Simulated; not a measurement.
# CsCl-type TlBr

The numbers are results of r²SCAN (PAW), not measurements.

Settings: plane-wave cutoff 600 eV, 6×6×6 k mesh, finite displacements, scalar-relativistic PAW data made under PBE.

Cell: measured lattice: a = b = c = 3.9800 Å, α = β = γ = 90.00°.

For CsCl-type TlBr, the electronic dielectric constant ε∞ is 5.52. The Born effective charge (magnitude) is 2.09 e and the TO(Γ) frequency is 37 cm⁻¹. The LO(Γ) frequency is 110 cm⁻¹.

Measured, for comparison: high-frequency dielectric constant 5.34 (300 K, not corrected to a static lattice; as tabulated in Rakita et al. (2019), arXiv:1907.03971). Computed (rounded) less measured: high-frequency dielectric constant +3 %.

Note: the cell isn't this level's own, so it is under some stress, which shifts stiffness and frequencies.

Spin–orbit coupling is not included; it can shift volumes and moduli of such heavy elements.

The result took very roughly 5 core-minutes.
